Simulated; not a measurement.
# AlH₄ (doublet): wave-function methods side by side at distance Al1–H4 along a hydrogen transfer = 1.475 Å, cc-pVDZ, part 2 of 2

Gaussian basis; cc-pVDZ, core rule «outside noble gas», up to 5 orbitals frozen.

## Step 11: CASSCF and MRCISD+Q, 3 electrons in 3 orbitals

in.yaml reads:

```yaml
crystal:
  periodic: [false, false, false]
  atoms:
    - {symbol: Al, position_ang: [-0.093801, 0.000000, 0.000000]}
    - {symbol: H, position_ang: [-0.886724, 1.373384, 0.000000]}
    - {symbol: H, position_ang: [-0.886724, -1.373384, 0.000000]}
    - {symbol: H, position_ang: [1.381199, 0.000000, 0.000000]}
    - {symbol: H, position_ang: [2.903199, 0.000000, 0.000000]}
basis:
  gaussian: {orbitals: cc-pVDZ}
magnetization: {spin_polarized: false, initial_magnetization: 1}
correlation: {method: fic_mrcisd_q, electrons: outside_noble_gas, active_space: {window: {electrons: 3, orbitals: 3}}}
```

On the command line:

```console
$ dft run in.yaml --threads 1 --pin off --events-out ev --progress --plain --max-ram 2816MiB --backend cpu
```

Output:

```text
Functional definition: HF
  name "HF"
  cite "Fock, Z. Phys. 61, 126 (1930) doi:10.1007/BF01340294"
  parent pbe
  exchange = exact_x
  correlation = 0
353 factors; integrals over basis functions are off by at most 1.1e-3 eV
mean field evaluation 1: about -6641.4648 eV, gradient 9.2e0 eV
mean field evaluation 2: about -6641.4828 eV, gradient 9.2e0 eV
mean field evaluation 4: about -6642.6469 eV, gradient 8.5e-1 eV
mean field evaluation 8: about -6642.6584 eV, gradient 2.2e-1 eV
mean field -6642.65881630 eV, -244.1132089431 hartree, gradient 1.4e-6 eV, S^2 0.750000; 0 other end points of the search recorded, 0 dependent functions left out
reference -6642.65881630 eV, -244.1132089431 hartree; 9, 8 occupied and 29, 30 virtual orbitals, 353 factors
state -6643.02644906 eV, -244.1267191979 hartree
contracted CI cycle   1: correlation 0.00000000 eV, 0.0000000000 hartree, residual 1.18e1 eV
contracted CI cycle   2: correlation -2.38110311 eV, -0.0875039253 hartree, residual 1.91e0 eV
contracted CI cycle   3: correlation -2.45293722 eV, -0.0901437800 hartree, residual 5.90e-1 eV
contracted CI cycle   4: correlation -2.46042047 eV, -0.0904187846 hartree, residual 1.87e-1 eV
contracted CI cycle   5: correlation -2.46124392 eV, -0.0904490457 hartree, residual 6.21e-2 eV
contracted CI cycle   6: correlation -2.46133945 eV, -0.0904525563 hartree, residual 2.47e-2 eV
contracted CI cycle   7: correlation -2.46135440 eV, -0.0904531057 hartree, residual 8.36e-3 eV
contracted CI cycle   8: correlation -2.46135597 eV, -0.0904531634 hartree, residual 2.71e-3 eV
contracted CI cycle   9: correlation -2.46135613 eV, -0.0904531695 hartree, residual 9.28e-4 eV
state -6643.02644906 eV, -244.1267191979 hartree; corrected -6645.62635064 eV, -244.2222638189 hartree
Total energy: -6645.62635064 eV, -244.2222638189 hartree
```

It took 0.64 s on 1 thread of AMD EPYC 7R13, shared host.

From the report: 9 determinants; active occupations 1.98, 1.00, 0.02.

## Step 12: CASSCF and NEVPT2, 3 electrons in 3 orbitals

Edit in.yaml of step 11 so:

```diff
@@ -11,2 +11,2 @@
 magnetization: {spin_polarized: false, initial_magnetization: 1}
-correlation: {method: fic_mrcisd_q, electrons: outside_noble_gas, active_space: {window: {electrons: 3, orbitals: 3}}}
+correlation: {method: sc_nevpt2, electrons: outside_noble_gas, active_space: {window: {electrons: 3, orbitals: 3}}}
```

Same command.

Output:

```text
Functional definition: HF
  name "HF"
  cite "Fock, Z. Phys. 61, 126 (1930) doi:10.1007/BF01340294"
  parent pbe
  exchange = exact_x
  correlation = 0
353 factors; integrals over basis functions are off by at most 1.1e-3 eV
mean field evaluation 1: about -6641.4648 eV, gradient 9.2e0 eV
mean field evaluation 2: about -6641.4828 eV, gradient 9.2e0 eV
mean field evaluation 4: about -6642.6469 eV, gradient 8.5e-1 eV
mean field evaluation 8: about -6642.6584 eV, gradient 2.2e-1 eV
mean field -6642.65881630 eV, -244.1132089431 hartree, gradient 1.4e-6 eV, S^2 0.750000; 0 other end points of the search recorded, 0 dependent functions left out
reference -6642.65881630 eV, -244.1132089431 hartree; 9, 8 occupied and 29, 30 virtual orbitals, 353 factors
state -6643.02644906 eV, -244.1267191979 hartree
state -6643.02644906 eV, -244.1267191979 hartree; corrected -6644.86591879 eV, -244.1943184635 hartree
Total energy: -6644.86591879 eV, -244.1943184635 hartree
```

It took 0.52 s on 1 thread of AMD EPYC 7R13, shared host.

From the report: 9 determinants; active occupations 1.98, 1.00, 0.02.

## Step 13: Full CI

Edit in.yaml of step 12 so:

```diff
@@ -11,2 +11,2 @@
 magnetization: {spin_polarized: false, initial_magnetization: 1}
-correlation: {method: sc_nevpt2, electrons: outside_noble_gas, active_space: {window: {electrons: 3, orbitals: 3}}}
+correlation: {method: fci, electrons: outside_noble_gas}
```

On the command line:

```console
$ dft run in.yaml --threads 2 --pin off --events-out ev --progress --plain --max-ram 16896MiB --backend cuda --devices 0, --max-vram 18GiB
```

Output:

```text
Functional definition: HF
  name "HF"
  cite "Fock, Z. Phys. 61, 126 (1930) doi:10.1007/BF01340294"
  parent pbe
  exchange = exact_x
  correlation = 0
682 factors; integrals over basis functions are off by at most 2.6e-7 eV
mean field evaluation 1: about -6641.4647 eV, gradient 9.2e0 eV
mean field evaluation 2: about -6641.4828 eV, gradient 9.2e0 eV
mean field evaluation 4: about -6642.6471 eV, gradient 8.5e-1 eV
mean field evaluation 8: about -6642.6585 eV, gradient 2.2e-1 eV
mean field -6642.65886936 eV, -244.1132108932 hartree, gradient 1.4e-6 eV, S^2 0.750000; 0 other end points of the search recorded, 0 dependent functions left out
mean field evaluation 16: about -6642.4528 eV, gradient 3.2e0 eV
5 core orbitals not correlated: weight in the atoms' cores, before any rotation towards them, 1.000 or more for the frozen orbitals, at most 0.000 for the correlated occupied ones
reference -6642.65886936 eV, -244.1132108932 hartree; 4, 3 occupied and 29, 30 virtual orbitals, 682 factors
state -6645.60636995 eV, -244.2215295417 hartree
Total energy: -6645.60636995 eV, -244.2215295417 hartree
```

Wall time 6 s (1 × H100 (card shared with other runs) with 2 threads of AMD EPYC 7R13, shared host); peak host memory 0.88 GiB.

From the report: 55,991,320 determinants, symmetry A1.

## Step 14: How many determinants matter

Natural occupations of the FCI state about the gap (report; correlated orbitals 1 to 10): 1.961, 1.953, 1.952, 0.998, 0.029, 0.019, 0.017, 0.012, 0.008, 0.008. The count of effectively unpaired electrons, Σ n²(2 − n)², is 1.03; a single determinant of this spin has 1.

## Step 15: All levels against the top one

The yardstick is full CI for this spin, exact in this basis with these frozen cores. Rows without a time come out of other runs: HF, MP2 and CCSD of CCSD(T), CCSDT of CCSDT(Q), CASSCF and MRCISD of the multireference runs.

| method | energy from the lowest RHF (kJ/mol) | from FCI (kJ/mol) | time |
| --- | --- | --- | --- |
| RHF | 0.0 | +284.4 |  |
| UHF | -3.2 | +281.2 |  |
| RMP2 | -212.8 | +71.6 |  |
| UMP2 | -213.3 | +71.1 |  |
| CISD | -269.8 | +14.6 | 0.61 s |
| RCCSD | -279.9 | +4.5 |  |
| UCCSD | -279.9 | +4.5 |  |
| RCCSD(T) | -283.2 | +1.2 | 0.58 s |
| UCCSD(T) | -283.2 | +1.2 | 0.64 s |
| BCCD(T) | -283.2 | +1.2 | 0.67 s |
| RCCSDT | -284.3 | +0.1 |  |
| UCCSDT | -284.3 | +0.1 |  |
| RCCSDT(Q) | -284.4 | 0.0 | 4.3 s |
| UCCSDT(Q) | -284.4 | 0.0 | 4.1 s |
| RCCSDTQ | -284.4 | 0.0 | 7.5 s (GPU) |
| UCCSDTQ | -284.4 | 0.0 | 7.5 s (GPU) |
| CASSCF pair | -35.5 | +248.9 |  |
| NEVPT2 pair | -213.0 | +71.4 | 0.52 s |
| MRCISD pair | -273.0 | +11.4 |  |
| MRCISD+Q pair | -286.3 | -1.9 | 0.64 s |
| FCI | -284.4 | 0 | 6 s (GPU) |

Some runs used a GPU and others CPU threads alone; cost is compared among the CPU runs only.

Among the levels timed on like hardware, those that no quicker one beats, quickest first: NEVPT2 pair (0.52 s, +71.4 kJ/mol); RCCSD(T) (0.58 s, +1.2 kJ/mol); UCCSD(T) (0.64 s, +1.2 kJ/mol); BCCD(T) (0.67 s, +1.2 kJ/mol); UCCSDT(Q) (4.1 s, 0.0 kJ/mol). Runs this short are mostly start-up, so their order is noise.

## Step 16: Results

What follows sums up all 2 parts.

| quantity | value |
| --- | --- |
| FCI below the RHF energy | -2.9476 eV |
| RMP2 from FCI | +71.6 kJ/mol |
| UMP2 from FCI | +71.1 kJ/mol |
| RCCSD from FCI | +4.5 kJ/mol |
| RCCSD(T) from FCI | +1.2 kJ/mol |
| UCCSD(T) from FCI | +1.2 kJ/mol |
| RCCSDT(Q) from FCI | 0.0 kJ/mol |
| UCCSDT(Q) from FCI | 0.0 kJ/mol |
| NEVPT2 pair from FCI | +71.4 kJ/mol |
| MRCISD+Q pair from FCI | -1.9 kJ/mol |
| levels within 1 kcal/mol (43 meV) | RCCSD(T), UCCSD(T), BCCD(T), RCCSDT, UCCSDT, RCCSDT(Q), UCCSDT(Q), RCCSDTQ, UCCSDTQ, MRCISD+Q pair |
| T1 diagnostic | 0.017 |
| effectively unpaired electrons | 1.03 |

What this shows: RCCSD(T) misses by +1.2 kJ/mol, 0.4 % of the correlation energy. MRCISD+Q pair falls below full CI: the +Q correction isn't variational, and the cores differ from full CI's. One determinant dominates. Of the multireference levels listed MRCISD+Q pair comes nearest in total energy (-1.9 kJ/mol), which doesn't show that its space is the better one. These misses are within one basis, not against nature; the frozen cores of restricted and unrestricted runs differ, which can shift their rows.
